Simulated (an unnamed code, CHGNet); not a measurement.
How well does each level of theory give the cohesive energy of hcp Ti?

Reference value: 4.88 eV/atom (measured, static lattice: zero-point vibration energy added; as tabulated in Mejia-Rodriguez and Trickey (2018), arXiv:1807.09216).

What do CHGNet-r²SCAN, LDA, PBE, r²SCAN, HSE06 give, and how far is each from the reference?


| level (code) | value (eV/atom) | cell (Å³/atom) | error (eV/atom) |
|---|---|---|---|
| CHGNet-r²SCAN (CHGNet) | 5.34 | 17.38 | +0.46 |
| LDA (unnamed code) | 6.45 | 16.10 | +1.57 |
| PBE (unnamed code) | 5.28 | 17.39 | +0.40 |
| r²SCAN (unnamed code) | 4.67 | 17.31 | -0.21 |
| HSE06 (unnamed code) | 4.19 | 17.19 | -0.69 |

Leaving aside CHGNet-r²SCAN, which can be fitted to such values or carry a doubt: Of these levels r²SCAN (-0.21 eV/atom) comes nearest. LDA (+1.57 eV/atom) lies farthest from it. Every level misses the reference by more than 0.1 eV/atom. Even the nearest is off by 0.21 eV/atom. LDA's large miss is its well-known overbinding.

CHGNet-r²SCAN: free atoms can lie outside what these potentials were trained on. The free atom was run spin-polarised and ended with a moment of 4 μB under PBE, r²SCAN and HSE06, and with a site moment of about 3.3 μB under LDA, whereas the real atom's ground state is a triplet (3d² 4s², 2 μB). The cohesive energies rest on these atomic states, and HSE06's is in doubt. Each level is taken at its own relaxed cell. Cutoffs and k meshes differ between the levels. The unnamed code's density-functional and Hartree–Fock values are scalar-relativistic unless marked +SOC, with PAW data made under PBE.

Machine-learned potentials (CHGNet-r²SCAN) are trained on DFT data, which may include these solids.

Differences are worked out from the printed values.

The unnamed code is an electronic-structure program.
